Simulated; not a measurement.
# C₄H₉ radical: single points with varied inputs, part 2 of 2

Gaussian basis; the settings change from run to run.

## (8) CAM-B3LYP/6-31G*

This run has atoms shaken by 0.03 Å.

in.yaml

```yaml
crystal:
  periodic: [false, false, false]
  atoms:
    - {symbol: C, position_ang: [-1.018881, 1.052155, -0.139163]}
    - {symbol: C, position_ang: [-0.125632, -0.078728, 0.187188]}
    - {symbol: C, position_ang: [1.266367, 0.260820, 0.740339]}
    - {symbol: C, position_ang: [-0.291487, -1.307317, -0.550429]}
    - {symbol: H, position_ang: [-2.006305, 0.735814, -0.234373]}
    - {symbol: H, position_ang: [-0.938839, 1.834871, 0.660785]}
    - {symbol: H, position_ang: [-0.699767, 1.564097, -1.038170]}
    - {symbol: H, position_ang: [1.693341, -0.649643, 1.199249]}
    - {symbol: H, position_ang: [1.924856, 0.570860, -0.112355]}
    - {symbol: H, position_ang: [1.219250, 1.081298, 1.467360]}
    - {symbol: H, position_ang: [0.057651, -1.346959, -1.485695]}
    - {symbol: H, position_ang: [-1.296801, -1.593421, -0.664277]}
    - {symbol: H, position_ang: [0.210606, -2.250707, 0.036409]}
basis:
  gaussian: {orbitals: "6-31G*"}
magnetization: {spin_polarized: true, initial_magnetization: 1}
hamiltonian: {xc: {name: CAM-B3LYP}}
```

Launch:

```sh
$ dft run in.yaml --threads 4 --pin off --events-out ev --progress --plain --max-ram 10444MiB
```

Standard output:

```text
Functional definition: CAM-B3LYP
  name "CAM-B3LYP"
  cite "Yanai, Tew & Handy, Chem. Phys. Lett. 393, 51 (2004) doi:10.1016/j.cplett.2004.06.011"
  cite "Iikura, Tsuneda, Yanai & Hirao, J. Chem. Phys. 115, 3540 (2001) doi:10.1063/1.1383587"
  cite "Becke, Phys. Rev. A 38, 3098 (1988) doi:10.1103/PhysRevA.38.3098"
  cite "Lee, Yang & Parr, Phys. Rev. B 37, 785 (1988) doi:10.1103/PhysRevB.37.785"
  cite "Vosko, Wilk & Nusair, Can. J. Phys. 58, 1200 (1980) doi:10.1139/p80-159"
  parameter alpha = 0.19
  parameter beta = 0.46
  parameter omega = 0.33/bohr
  parameter ac = 0.81
  # Exact exchange under (alpha + beta erf(omega r))/r, Becke's under what is left of 1/r.
  exchange = (1 - alpha - beta)*b88_x + beta*b88_x_sr(omega) + alpha*exact_x + beta*exact_x_lr(omega)
  correlation = (1 - ac)*vwn5_c + ac*lyp_c
866 factors; integrals over basis functions are off by at most 7.1e-4 eV
310 factors; integrals over basis functions are off by at most 7.1e-6 eV
mean field evaluation 1: about -4285.2831 eV, gradient 3.1e1 eV
mean field evaluation 2: about -4286.7752 eV, gradient 2.6e1 eV
mean field evaluation 4: about -4290.0750 eV, gradient 7.9e-1 eV
mean field evaluation 8: about -4290.3149 eV, gradient 2.8e-2 eV
mean field evaluation 16: about -4290.3149 eV, gradient 4.8e-5 eV
mean field -4290.31492410 eV, -157.6661653809 hartree, gradient 4.9e-5 eV, S^2 0.754031; 0 other end points of the search recorded, 0 dependent functions left out
reference -4290.31501904 eV, -157.6661688697 hartree; 17, 16 occupied and 61, 62 virtual orbitals, 866 factors
Total energy: -4290.31501904 eV, -157.6661688697 hartree
```

Run time: 1.1 s. Hardware: 4 threads of Intel Xeon Platinum 8488C, shared host.

⟨S²⟩ 0.754.

## (9) MP2/aug-pcseg-2

This run has density fitting with def2-universal-jkfit, finite nuclei, relativity set to scalar, correlated electrons set to all, high accuracy.

in.yaml

```yaml
crystal:
  periodic: [false, false, false]
  atoms:
    - {symbol: C, position_ang: [-0.985116, 1.085217, -0.139254]}
    - {symbol: C, position_ang: [-0.082532, -0.051717, 0.173724]}
    - {symbol: C, position_ang: [1.268164, 0.239172, 0.718005]}
    - {symbol: C, position_ang: [-0.312790, -1.352483, -0.504675]}
    - {symbol: H, position_ang: [-2.026799, 0.763607, -0.226539]}
    - {symbol: H, position_ang: [-0.929491, 1.868372, 0.622146]}
    - {symbol: H, position_ang: [-0.723346, 1.562684, -1.099242]}
    - {symbol: H, position_ang: [1.710458, -0.639515, 1.195975]}
    - {symbol: H, position_ang: [1.969887, 0.550826, -0.074795]}
    - {symbol: H, position_ang: [1.244187, 1.052704, 1.448579]}
    - {symbol: H, position_ang: [0.080706, -1.350972, -1.535829]}
    - {symbol: H, position_ang: [-1.378307, -1.587577, -0.579480]}
    - {symbol: H, position_ang: [0.185280, -2.175120, 0.016283]}
basis:
  gaussian: {orbitals: aug-pcseg-2, fitting: {mean_field: def2-universal-jkfit}, nuclear_model: gaussian}
magnetization: {spin_polarized: true, initial_magnetization: 1}
hamiltonian: {xc: {name: HF}, pseudopotentials: {relativity: scalar}}
correlation: {method: mp2, electrons: all}
accuracy: high
output: {forces: true}
```

Same command.

Standard output:

```text
Functional definition: HF
  name "HF"
  cite "Fock, Z. Phys. 61, 126 (1930) doi:10.1007/BF01340294"
  parent pbe
  exchange = exact_x
  correlation = 0
462 factors; integrals over basis functions are off by at most 1.1e0 eV
mean field evaluation 1: about -4261.3857 eV, gradient 2.9e1 eV
mean field evaluation 2: about -4265.4199 eV, gradient 1.2e1 eV
mean field evaluation 4: about -4266.3200 eV, gradient 8.6e-1 eV
mean field evaluation 8: about -4266.3306 eV, gradient 2.0e-8 eV
mean field -4266.33056903 eV, -156.7847565890 hartree, gradient 2.0e-8 eV, S^2 0.764522; 0 other end points of the search recorded, 0 dependent functions left out
reference -4266.33056903 eV, -156.7847565890 hartree; 17, 16 occupied and 374, 375 virtual orbitals, 462 factors
second order -19.28700288 eV of doubles, -0.00000000 eV of singles
the calculation of the forces begins
Total energy: -4285.61757191 eV, -157.4935408718 hartree
Relativity: scalar
Atom 0 at    -0.985116     1.085217    -0.139254 Å, force    -0.058471     0.125516    -0.087826 eV/Å
Atom 1 at    -0.082532    -0.051717     0.173724 Å, force    -0.036055    -0.021201     0.074300 eV/Å
Atom 2 at     1.268164     0.239172     0.718005 Å, force     0.157850     0.044312    -0.005538 eV/Å
Atom 3 at    -0.312790    -1.352483    -0.504675 Å, force     0.005911    -0.108823    -0.123206 eV/Å
Atom 4 at    -2.026799     0.763607    -0.226539 Å, force     0.223358     0.065977     0.025186 eV/Å
Atom 5 at    -0.929491     1.868372     0.622146 Å, force    -0.013446    -0.172481    -0.157957 eV/Å
Atom 6 at    -0.723346     1.562684    -1.099242 Å, force    -0.045273    -0.117647     0.211670 eV/Å
Atom 7 at     1.710458    -0.639515     1.195975 Å, force    -0.100627     0.187442    -0.098280 eV/Å
Atom 8 at     1.969887     0.550826    -0.074795 Å, force    -0.168822    -0.071028     0.164775 eV/Å
Atom 9 at     1.244187     1.052704     1.448579 Å, force     0.000213    -0.177659    -0.152679 eV/Å
Atom 10 at     0.080706    -1.350972    -1.535829 Å, force    -0.082574     0.015924     0.232238 eV/Å
Atom 11 at    -1.378307    -1.587577    -0.579480 Å, force     0.228091     0.051188     0.023048 eV/Å
Atom 12 at     0.185280    -2.175120     0.016283 Å, force    -0.110154     0.178481    -0.105730 eV/Å
Dipole moment:     0.019386     0.011316    -0.039785 e Å
```

Wall time 12 s (4 threads of Intel Xeon Platinum 8488C, shared host); peak memory 1.1 GiB.

Largest force 0.247 eV/Å, dipole 0.22 D, ⟨S²⟩ 0.765.

## (10) SPW92/cc-pVTZ-DK

Set apart from the defaults: the search for lower states set to light.

in.yaml, as its differences from that of step 9:

```diff
@@ -17,7 +17,6 @@
 basis:
-  gaussian: {orbitals: aug-pcseg-2, fitting: {mean_field: def2-universal-jkfit}, nuclear_model: gaussian}
+  gaussian: {orbitals: cc-pVTZ-DK}
 magnetization: {spin_polarized: true, initial_magnetization: 1}
-hamiltonian: {xc: {name: HF}, pseudopotentials: {relativity: scalar}}
-correlation: {method: mp2, electrons: all}
-accuracy: high
+hamiltonian: {xc: {name: SPW92}}
+scf: {lower_state_search: light}
 output: {forces: true}
```

Launched as before.

Standard output:

```text
Functional definition: SPW92
  name "SPW92"
  cite "Dirac, Proc. Camb. Phil. Soc. 26, 376 (1930) doi:10.1017/S0305004100016108"
  cite "Slater, Phys. Rev. 81, 385 (1951) doi:10.1103/PhysRev.81.385"
  cite "Perdew & Wang, Phys. Rev. B 45, 13244 (1992) doi:10.1103/PhysRevB.45.13244"
  exchange = slater_x
  correlation = pw_c
1200 factors; their error is unknown
mean field evaluation 1: about -4237.3529 eV, gradient 6.2e1 eV
mean field evaluation 2: about -4206.2088 eV, gradient 9.4e1 eV
mean field evaluation 4: about -4255.1143 eV, gradient 8.5e0 eV
mean field evaluation 8: about -4255.4261 eV, gradient 6.3e-2 eV
mean field evaluation 16: about -4255.4003 eV, gradient 1.5e-4 eV
mean field -4255.40026114 eV, -156.3830751830 hartree, gradient 1.2e-5 eV, S^2 0.752065; 0 other end points of the search recorded, 0 dependent functions left out
the calculation of the forces begins
reference -4255.40030239 eV, -156.3830766988 hartree; 17, 16 occupied and 229, 230 virtual orbitals, 1200 factors
Total energy: -4255.40030239 eV, -156.3830766988 hartree
Relativity: scalar
Atom 0 at    -0.985116     1.085217    -0.139254 Å, force     0.422086    -0.595090     0.228883 eV/Å
Atom 1 at    -0.082532    -0.051717     0.173724 Å, force     0.073337     0.042936    -0.150674 eV/Å
Atom 2 at     1.268164     0.239172     0.718005 Å, force    -0.717446    -0.166939    -0.204586 eV/Å
Atom 3 at    -0.312790    -1.352483    -0.504675 Å, force     0.081687     0.637385     0.413276 eV/Å
Atom 4 at    -2.026799     0.763607    -0.226539 Å, force    -0.280278    -0.101377    -0.051259 eV/Å
Atom 5 at    -0.929491     1.868372     0.622146 Å, force     0.042877     0.223932     0.198672 eV/Å
Atom 6 at    -0.723346     1.562684    -1.099242 Å, force     0.065613     0.149839    -0.279902 eV/Å
Atom 7 at     1.710458    -0.639515     1.195975 Å, force     0.126845    -0.254172     0.103821 eV/Å
Atom 8 at     1.969887     0.550826    -0.074795 Å, force     0.216691     0.092819    -0.222453 eV/Å
Atom 9 at     1.244187     1.052704     1.448579 Å, force    -0.010480     0.244082     0.178218 eV/Å
Atom 10 at     0.080706    -1.350972    -1.535829 Å, force     0.110677    -0.013703    -0.303675 eV/Å
Atom 11 at    -1.378307    -1.587577    -0.579480 Å, force    -0.295553    -0.043492    -0.042704 eV/Å
Atom 12 at     0.185280    -2.175120     0.016283 Å, force     0.163944    -0.216221     0.132383 eV/Å
Dipole moment:     0.020038     0.011692    -0.041117 e Å
```

It took 1.6 s on 4 threads of Intel Xeon Platinum 8488C, shared host; peak memory 0.36 GiB.

Largest force 0.765 eV/Å, dipole 0.23 D, ⟨S²⟩ 0.752.

## (11) All runs side by side

```tsv
level	charge	multiplicity	geometry	functions	energy (eV)	time
r2SCANh/ANO-RCC-VTZP	0	2	relaxed	246	-4294.255	6.5 s
PBE/pcseg-2	0	2	relaxed	246	-4289.324	2.3 s
rPW86-PBE/def2-SVP	0	2	relaxed	101	-4300.551	0.65 s
PBEsol/aug-cc-pVDZ	0	2	relaxed	173	-4268.482	1.5 s
CAM-B3LYP/aug-pcseg-2	0	2	scaled	391	-4289.561	12 s
rPW86-PBE/x2c-TZVPPall	0	4	relaxed	250	-4298.882	62 s
CAM-B3LYP/6-31G*	0	2	shaken	78	-4290.315	1.1 s
MP2/aug-pcseg-2	0	2	relaxed	391	-4285.618	12 s
SPW92/cc-pVTZ-DK	0	2	relaxed	246	-4255.400	1.6 s
```

## (12) What came out

The summary covers parts 1 to 2.

| quantity | value |
| --- | --- |
| runs | 9 |
| quickest | rPW86-PBE/def2-SVP, 0.65 s |
| slowest | rPW86-PBE/x2c-TZVPPall, 62 s |
| spread of total energies, same state and geometry | 45.2 eV |
| dipole, same state and geometry | 0.19 to 0.23 D |

rPW86-PBE/x2c-TZVPPall took 95 times as long as rPW86-PBE/def2-SVP. The jobs differ in tasks and options as well as level. Total energies at one charge and spin differ by 45 eV between levels, so only differences within one level mean anything. At the PBE0-D4/def2-TZVP geometry and in the same state, runs without warnings or point charges leave forces up to 0.76 eV/Å (SPW92/cc-pVTZ-DK), against 3.2 eV/Å where the atoms were moved.
